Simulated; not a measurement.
According to LDA (plane waves, PAW), CuCl in the zinc blende structure (F-43m) relaxes to a = 5.207 Å. Cu has 4 nearest neighbours from 2.25 Å (tetrahedral); Cl has 4 nearest neighbours from 2.25 Å (tetrahedral). Its formation energy from the elements is -0.40 eV/atom, with no fitted shifts.

It is gapped at this level: 0.64 eV (direct). The valence maximum lies at Γ and the conduction minimum at Γ. The electron mass is 0.20 mₑ (isotropic).

The bulk modulus is 74.4 GPa. The relaxed-ion elastic constants in GPa are C11 = 83.7, C12 = 69.7, C44 = 18.2. The elastic constants imply a Debye temperature near 212 K. Perturbation theory gives ε∞ = 5.61. Letting the ions move raises it to ε0 = 7.32. Born charges are Cu +1.00, Cl -1.00 e. The phonon dispersion is stable (no imaginary branch). Without the LO–TO term the highest mode at Γ lies at 23.6 meV.

Measured, for comparison: gap (eV) 3.39 [0 K or low temperature; 2 K; as given in arXiv:1206.3780] against 0.64; a (Å) 5.409 [0 K or low temperature; extrapolated to low temperature; as given in arXiv:1206.3780] against 5.207; B₀ (GPa) 38.1 [temperature not stated; as given in Abhijith M. Gopakumar, M. K. Gupta, R. Mittal et al., Physical Chemistry Chemical Physics (2017), arXiv:1612.07068] against 74.4. The calculation is for a static lattice.

The cell was relaxed with LDA under the symmetry of its start. No spin polarisation was allowed. The references are the lowest solids computed at this level, not always the standard phases (solids in place of the gases).

Potentials: the earlier of the program's two PAW sets. The files were generated under PBE; for other functionals the program regenerates the frozen cores, and for LDA and PBEsol the local potential too.
